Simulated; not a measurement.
# SiH (doublet): one geometry, many settings at distance Si1–H2 = 2.144 Å

What do other methods and options give for SiH (doublet) at this geometry, and how long do they take?

Computed with an electronic-structure code, Gaussian basis. Level: the settings change from run to run.

22 further runs of the same task are left out: 1 for a known fault of the program, 19 that didn't finish, 2 set aside as unsound or not needed.

## (1) What is computed

The geometry derives from a PBE0/def2-TZVP stationary point (not a proven minimum). One bond is set to the value named and the two fragments are kept rigid.

2 atoms, charge 0, spin multiplicity 2.

Atoms are counted from 1 here; the program's logs count them from 0.

No contacts short enough for the rule that draws bonds.

As a file:

```
Si    0.0000    0.0000    0.0000
H     0.0000    0.0000    2.1440
```

## (2) CASSCF(3,6)/aug-cc-pVDZ

in.yaml

```yaml
crystal:
  periodic: [false, false, false]
  atoms:
    - {symbol: Si, position_ang: [0.000000, 0.000000, 0.000000]}
    - {symbol: H, position_ang: [0.000000, 0.000000, 2.144000]}
basis:
  gaussian: {orbitals: aug-cc-pVDZ}
magnetization: {spin_polarized: false, initial_magnetization: 1}
correlation: {active_space: {window: {electrons: 3, orbitals: 6}}}
output: {forces: true}
```

On the command line:

```sh
> dft run in.yaml --threads 1 --pin off --events-out ev --progress --plain --max-ram 2393MiB
```

The program printed:

```text
Functional definition: HF
  name "HF"
  cite "Fock, Z. Phys. 61, 126 (1930) doi:10.1007/BF01340294"
  parent pbe
  exchange = exact_x
  correlation = 0
363 factors; integrals over basis functions are off by at most 1.1e-3 eV
mean field evaluation 1: about -7873.6589 eV, gradient 7.4e0 eV
mean field evaluation 2: about -7873.6589 eV, gradient 7.4e0 eV
mean field evaluation 4: about -7874.2753 eV, gradient 7.3e-1 eV
mean field evaluation 8: about -7874.2807 eV, gradient 1.0e-4 eV
mean field evaluation 16: about -7874.2807 eV, gradient 1.2e-5 eV
mean field -7874.28067231 eV, -289.3744773283 hartree, gradient 2.4e-6 eV, S^2 0.750000; 2 other end points of the search recorded, 0 dependent functions left out
reference -7874.28067231 eV, -289.3744773283 hartree; 8, 7 occupied and 28, 29 virtual orbitals, 363 factors
state -7875.34199582 eV, -289.4134802479 hartree
the calculation of the forces begins
Total energy: -7875.34199582 eV, -289.4134802479 hartree
Atom 0 at     0.000000     0.000000     0.000000 Å, force     0.000000    -0.000000     2.449531 eV/Å
Atom 1 at     0.000000     0.000000     2.144000 Å, force     0.000000    -0.000000    -2.449531 eV/Å
Dipole moment:    -0.000000     0.000000    -0.282895 e Å
```

It took 0.6 s on 1 thread of Arm Neoverse V2, shared host.

From the report: 90 determinants; active occupations 1.90, 1.00, 0.09, 0.01, 0.01, 0.00.

## (3) CCSDT on ROHF/cc-pVTZ

in.yaml

```yaml
crystal:
  periodic: [false, false, false]
  atoms:
    - {symbol: Si, position_ang: [0.000000, 0.000000, 0.000000]}
    - {symbol: H, position_ang: [0.000000, 0.000000, 2.144000]}
basis:
  gaussian: {orbitals: cc-pVTZ}
magnetization: {spin_polarized: false, initial_magnetization: 1}
correlation: {method: ccsdt, electrons: outside_noble_gas, diis_vectors: 2}
scf: {lower_state_search: off}
```

Same command.

The program printed:

```text
Functional definition: HF
  name "HF"
  cite "Fock, Z. Phys. 61, 126 (1930) doi:10.1007/BF01340294"
  parent pbe
  exchange = exact_x
  correlation = 0
these checks for a lower state are left out or cut short: stability, starts, cluster_reference, orbital_swaps, neighbouring_geometries, increment
514 factors; integrals over basis functions are off by at most 1.9e-7 eV
mean field evaluation 1: about -7873.9294 eV, gradient 7.5e0 eV
mean field evaluation 2: about -7873.9298 eV, gradient 7.5e0 eV
mean field evaluation 4: about -7874.4500 eV, gradient 7.5e-1 eV
mean field evaluation 8: about -7874.4545 eV, gradient 5.4e-4 eV
mean field -7874.45452948 eV, -289.3808664616 hartree, gradient 3.7e-6 eV, S^2 0.750000; 0 other end points of the search recorded, 0 dependent functions left out
5 core orbitals not correlated: weight in the atoms' cores, before any rotation towards them, 1.000 or more for the frozen orbitals, at most 0.000 for the correlated occupied ones
reference -7874.45452948 eV, -289.3808664616 hartree; 3, 2 occupied and 40, 41 virtual orbitals, 514 factors
second order -2.32795465 eV of doubles, -0.07258304 eV of singles
cycle   1  -2.86814094 eV  change   -4.7e-1 eV  update   8.0e-2
cycle   2  -3.25113514 eV  change   -3.8e-1 eV  update   4.1e-2
cycle   3  -3.28980310 eV  change   -3.9e-2 eV  update   1.5e-2
cycle   4  -3.30572540 eV  change   -1.6e-2 eV  update   7.7e-3
cycle   5  -3.30864300 eV  change   -2.9e-3 eV  update   4.2e-3
cycle   6  -3.30571053 eV  change    2.9e-3 eV  update   2.4e-3
cycle   7  -3.30228759 eV  change    3.4e-3 eV  update   1.7e-3
cycle   8  -3.30224370 eV  change    4.4e-5 eV  update   1.0e-3
cycle   9  -3.30235621 eV  change   -1.1e-4 eV  update   6.7e-4
cycle  10  -3.30269148 eV  change   -3.4e-4 eV  update   4.1e-4
cycle  11  -3.30274484 eV  change   -5.3e-5 eV  update   2.4e-4
cycle  12  -3.30283925 eV  change   -9.4e-5 eV  update   1.7e-4
cycle  13  -3.30279738 eV  change    4.2e-5 eV  update   9.4e-5
cycle  14  -3.30277753 eV  change    2.0e-5 eV  update   6.6e-5
cycle  15  -3.30273816 eV  change    3.9e-5 eV  update   5.1e-5
cycle  16  -3.30273705 eV  change    1.1e-6 eV  update   3.5e-5
cycle  17  -3.30272756 eV  change    9.5e-6 eV  update   2.8e-5
cycle  18  -3.30272576 eV  change    1.8e-6 eV  update   2.1e-5
cycle  19  -3.30272010 eV  change    5.7e-6 eV  update   1.4e-5
cycle  20  -3.30271889 eV  change    1.2e-6 eV  update   9.9e-6
cycle  21  -3.30271499 eV  change    3.9e-6 eV  update   6.1e-6
cycle  22  -3.30271524 eV  change   -2.5e-7 eV  update   3.8e-6
cycle  23  -3.30271497 eV  change    2.6e-7 eV  update   2.9e-6
cycle  24  -3.30271590 eV  change   -9.3e-7 eV  update   2.3e-6
cycle  25  -3.30271612 eV  change   -2.2e-7 eV  update   1.7e-6
cycle  26  -3.30271697 eV  change   -8.5e-7 eV  update   1.3e-6
cycle  27  -3.30271746 eV  change   -4.9e-7 eV  update   9.9e-7
cycle  28  -3.30271788 eV  change   -4.2e-7 eV  update   6.6e-7
cycle  29  -3.30271805 eV  change   -1.7e-7 eV  update   4.6e-7
Total energy: -7877.75724754 eV, -289.5022391114 hartree
Checks for a lower state left out: stability, starts, cluster_reference, orbital_swaps, neighbouring_geometries, increment
```

It took 4.4 s on 1 thread of Arm Neoverse V2, shared host.

From the report: correlation -3.3027 eV; T1 0.033; largest double amplitude 0.17.

## (4) CISDT/6-31G

in.yaml

```yaml
crystal:
  periodic: [false, false, false]
  atoms:
    - {symbol: Si, position_ang: [0.000000, 0.000000, 0.000000]}
    - {symbol: H, position_ang: [0.000000, 0.000000, 2.144000]}
basis:
  gaussian: {orbitals: 6-31G}
magnetization: {spin_polarized: false, initial_magnetization: 1}
correlation: {active_space: {ras: {orbitals: [2, 1, 7], electrons: 5, max_holes: 3, max_particles: 3}, fixed_orbitals: true}}
accuracy: high
scf: {lower_state_search: light}
```

The command is unchanged.

The program printed:

```text
Functional definition: HF
  name "HF"
  cite "Fock, Z. Phys. 61, 126 (1930) doi:10.1007/BF01340294"
  parent pbe
  exchange = exact_x
  correlation = 0
285 factors; integrals over basis functions are off by at most 2.7e-9 eV
mean field evaluation 1: about -7873.1180 eV, gradient 6.2e0 eV
mean field evaluation 2: about -7873.1182 eV, gradient 6.2e0 eV
mean field evaluation 4: about -7873.5181 eV, gradient 3.8e-1 eV
mean field evaluation 8: about -7873.5196 eV, gradient 1.6e-4 eV
mean field evaluation 16: about -7873.5196 eV, gradient 7.2e-5 eV
mean field -7873.51958156 eV, -289.3465077592 hartree, gradient 1.9e-8 eV, S^2 0.750000; 2 other end points of the search recorded, 0 dependent functions left out
reference -7873.51958156 eV, -289.3465077592 hartree; 8, 7 occupied and 7, 8 virtual orbitals, 285 factors
state -7875.12177878 eV, -289.4053874209 hartree
Total energy: -7875.12177878 eV, -289.4053874209 hartree
```

It took 0.21 s on 1 thread of Arm Neoverse V2, shared host.

From the report: 672 determinants.

## (5) HF/6-31G*

in.yaml

```yaml
crystal:
  periodic: [false, false, false]
  atoms:
    - {symbol: Si, position_ang: [0.000000, 0.000000, 0.000000]}
    - {symbol: H, position_ang: [0.000000, 0.000000, 2.144000]}
basis:
  gaussian: {orbitals: "6-31G*"}
magnetization: {spin_polarized: true, initial_magnetization: 1}
hamiltonian: {xc: hf, pseudopotentials: {relativity: scalar}}
output: {forces: true, orbitals: {seedname: orbitals}}
```

Launched as before.

The program printed:

```text
Functional definition: HF
  name "HF"
  cite "Fock, Z. Phys. 61, 126 (1930) doi:10.1007/BF01340294"
  parent pbe
  exchange = exact_x
  correlation = 0
197 factors; integrals over basis functions are off by at most 4.7e-4 eV
mean field evaluation 1: about -7888.1064 eV, gradient 5.5e0 eV
mean field evaluation 2: about -7888.1069 eV, gradient 5.5e0 eV
mean field evaluation 4: about -7888.5702 eV, gradient 6.7e-1 eV
mean field evaluation 8: about -7888.5824 eV, gradient 2.2e-1 eV
mean field evaluation 16: about -7888.6631 eV, gradient 2.1e-2 eV
mean field evaluation 32: about -7888.3013 eV, gradient 1.1e0 eV
mean field evaluation 64: about -7882.5482 eV, gradient 6.3e0 eV
mean field evaluation 96: about -7887.7823 eV, gradient 1.7e-2 eV
mean field evaluation 128: about -7888.5818 eV, gradient 2.2e-1 eV
mean field -7888.66307219 eV, -289.9030207752 hartree, gradient 2.6e-5 eV, S^2 1.008330; 4 other end points of the search recorded, 0 dependent functions left out
the calculation of the forces begins
reference -7888.66307219 eV, -289.9030207752 hartree; 8, 7 occupied and 13, 14 virtual orbitals, 197 factors
Total energy: -7888.66307219 eV, -289.9030207752 hartree
Relativity: scalar
Atom 0 at     0.000000     0.000000     0.000000 Å, force     0.000000    -0.000000     2.151015 eV/Å
Atom 1 at     0.000000     0.000000     2.144000 Å, force    -0.000000     0.000000    -2.151015 eV/Å
Dipole moment:    -0.000000    -0.000000    -0.226775 e Å
```

Wall time 0.18 s (1 thread of Arm Neoverse V2, shared host).

From the report: ⟨S²⟩ of the determinant 1.008 (pure doublet: 0.75).

## (6) CISDT/def2-SVPD

in.yaml

```yaml
crystal:
  periodic: [false, false, false]
  atoms:
    - {symbol: Si, position_ang: [0.000000, 0.000000, 0.000000]}
    - {symbol: H, position_ang: [0.000000, 0.000000, 2.144000]}
basis:
  gaussian: {orbitals: def2-SVPD}
magnetization: {spin_polarized: false, initial_magnetization: 1}
correlation: {active_space: {ras: {orbitals: [2, 1, 24], electrons: 5, max_holes: 3, max_particles: 3}, fixed_orbitals: true}}
scf: {lower_state_search: light}
```

Same command.

The program printed:

```text
Functional definition: HF
  name "HF"
  cite "Fock, Z. Phys. 61, 126 (1930) doi:10.1007/BF01340294"
  parent pbe
  exchange = exact_x
  correlation = 0
309 factors; integrals over basis functions are off by at most 1.0e-3 eV
mean field evaluation 1: about -7871.1446 eV, gradient 7.4e0 eV
mean field evaluation 2: about -7871.1446 eV, gradient 7.4e0 eV
mean field evaluation 4: about -7871.6373 eV, gradient 6.0e-1 eV
mean field evaluation 8: about -7871.6410 eV, gradient 1.2e-4 eV
mean field evaluation 16: about -7871.6410 eV, gradient 2.3e-6 eV
mean field -7871.64098744 eV, -289.2774706985 hartree, gradient 4.9e-7 eV, S^2 0.750000; 2 other end points of the search recorded, 0 dependent functions left out
reference -7871.64098744 eV, -289.2774706985 hartree; 8, 7 occupied and 24, 25 virtual orbitals, 309 factors
state -7874.52068669 eV, -289.3832976940 hartree
Total energy: -7874.52068669 eV, -289.3832976940 hartree
```

Run time: 0.81 s. Hardware: 1 thread of Arm Neoverse V2, shared host.

From the report: 22,582 determinants.

## (7) CCSDT(Q) on UHF/def2-mTZVP

in.yaml

```yaml
crystal:
  periodic: [false, false, false]
  atoms:
    - {symbol: Si, position_ang: [0.000000, 0.000000, 0.000000]}
    - {symbol: H, position_ang: [0.000000, 0.000000, 2.144000]}
basis:
  gaussian: {orbitals: def2-mTZVP}
magnetization: {spin_polarized: true, initial_magnetization: 1}
hamiltonian: {pseudopotentials: {relativity: none}}
correlation: {method: ccsdt_q, electrons: outside_noble_gas, diis_vectors: 4}
scf: {omitted_lower_state_checks: [cluster_reference]}
output: {forces: true}
```

The command is unchanged.

The program printed:

```text
Functional definition: HF
  name "HF"
  cite "Fock, Z. Phys. 61, 126 (1930) doi:10.1007/BF01340294"
  parent pbe
  exchange = exact_x
  correlation = 0
these checks for a lower state are left out or cut short: cluster_reference
356 factors; integrals over basis functions are off by at most 1.1e-7 eV
mean field evaluation 1: about -7873.7297 eV, gradient 5.6e0 eV
mean field evaluation 2: about -7873.7299 eV, gradient 5.6e0 eV
mean field evaluation 4: about -7874.2196 eV, gradient 7.3e-1 eV
mean field evaluation 8: about -7874.2370 eV, gradient 2.5e-1 eV
mean field evaluation 16: about -7874.3158 eV, gradient 9.8e-3 eV
mean field evaluation 32: about -7874.1929 eV, gradient 4.0e-1 eV
mean field evaluation 64: about -7872.1055 eV, gradient 1.3e0 eV
mean field evaluation 96: about -7869.8963 eV, gradient 9.4e0 eV
mean field evaluation 128: about -7873.1209 eV, gradient 8.0e-7 eV
mean field evaluation 160: about -7874.2013 eV, gradient 2.9e-1 eV
mean field evaluation 192: about -7874.2011 eV, gradient 1.2e-1 eV
mean field evaluation 224: about -7874.2011 eV, gradient 2.6e-1 eV
mean field -7874.31585232 eV, -289.3757701699 hartree, gradient 1.4e-6 eV, S^2 1.013450; 16 other end points of the search recorded, 0 dependent functions left out
5 core orbitals not correlated: weight in the atoms' cores, before any rotation towards them, 1.000 or more for the frozen orbitals, at most 0.000 for the correlated occupied ones
reference -7874.31585232 eV, -289.3757701699 hartree; 3, 2 occupied and 17, 18 virtual orbitals, 356 factors
second order -1.40085961 eV of doubles, -0.00000000 eV of singles
cycle   1  -1.78954259 eV  change   -3.9e-1 eV  update   7.5e-2
cycle   2  -2.11700867 eV  change   -3.3e-1 eV  update   4.8e-2
cycle   3  -2.21986297 eV  change   -1.0e-1 eV  update   3.1e-2
cycle   4  -2.31346659 eV  change   -9.4e-2 eV  update   2.0e-2
cycle   5  -2.31521633 eV  change   -1.7e-3 eV  update   8.5e-3
cycle   6  -2.32239737 eV  change   -7.2e-3 eV  update   3.6e-3
cycle   7  -2.32802028 eV  change   -5.6e-3 eV  update   2.8e-3
cycle   8  -2.32878474 eV  change   -7.6e-4 eV  update   1.6e-3
cycle   9  -2.32817389 eV  change    6.1e-4 eV  update   6.5e-4
cycle  10  -2.32822499 eV  change   -5.1e-5 eV  update   2.8e-4
cycle  11  -2.32841231 eV  change   -1.9e-4 eV  update   1.5e-4
cycle  12  -2.32848441 eV  change   -7.2e-5 eV  update   7.5e-5
cycle  13  -2.32841247 eV  change    7.2e-5 eV  update   3.8e-5
cycle  14  -2.32831119 eV  change    1.0e-4 eV  update   2.3e-5
cycle  15  -2.32826776 eV  change    4.3e-5 eV  update   1.4e-5
cycle  16  -2.32824069 eV  change    2.7e-5 eV  update   1.1e-5
cycle  17  -2.32823345 eV  change    7.2e-6 eV  update   7.2e-6
cycle  18  -2.32823053 eV  change    2.9e-6 eV  update   4.3e-6
cycle  19  -2.32822638 eV  change    4.1e-6 eV  update   2.4e-6
cycle  20  -2.32822431 eV  change    2.1e-6 eV  update   1.1e-6
cycle  21  -2.32822447 eV  change   -1.5e-7 eV  update   6.0e-7
cycle  22  -2.32822508 eV  change   -6.2e-7 eV  update   3.9e-7
cycle  23  -2.32822569 eV  change   -6.0e-7 eV  update   2.5e-7
cycle  24  -2.32822640 eV  change   -7.1e-7 eV  update   1.8e-7
cycle  25  -2.32822658 eV  change   -1.8e-7 eV  update   1.2e-7
perturbative correction -0.00131281 eV, -0.0000482450 hartree
the calculation of the forces begins
Total energy: -7876.64539171 eV, -289.4613791634 hartree
Atom 0 at     0.000000     0.000000     0.000000 Å, force     0.000000     0.000000     2.198801 eV/Å
Atom 1 at     0.000000     0.000000     2.144000 Å, force    -0.000000     0.000000    -2.198801 eV/Å
Dipole moment:    -0.000000    -0.000000    -0.257172 e Å
Checks for a lower state left out: cluster_reference
```

It took 4.8 s on 1 thread of Arm Neoverse V2, shared host.

From the report: ⟨S²⟩ of the determinant 1.013 (pure doublet: 0.75); correlation -2.3295 eV; T1 0.077; largest double amplitude 0.20.

## (8) The runs in one table

Where basis and cores are those of an earlier FCI/cc-pVTZ run (-7877.7620 eV), and the state is the same kind, the miss against it is given.

```csv
level,correlated,functions,energy (eV),from FCI (meV),time
"CASSCF(3,6)/aug-cc-pVDZ",,36,-7875.3420,,0.6 s
CCSDT on ROHF/cc-pVTZ,outside noble gas,48,-7877.7572,4.8,4.4 s
CISDT/6-31G,valence,15,-7875.1218,,0.21 s
HF/6-31G* (relativity set),,21,-7888.6631,,0.18 s
CISDT/def2-SVPD,valence,32,-7874.5207,,0.81 s
CCSDT(Q) on UHF/def2-mTZVP,outside noble gas,25,-7876.6454,,4.8 s
```

## (9) Results

| quantity | value |
| --- | --- |
| runs | 6 |
| quickest | HF/6-31G* (relativity set), 0.18 s |
| slowest | CCSDT(Q) on UHF/def2-mTZVP, 4.8 s |

Total energies in different bases, with other cores or another treatment of relativity can't be set against each other. CCSDT(Q) on UHF/def2-mTZVP took 27 times as long as HF/6-31G* (relativity set); the jobs differ in more than the method.
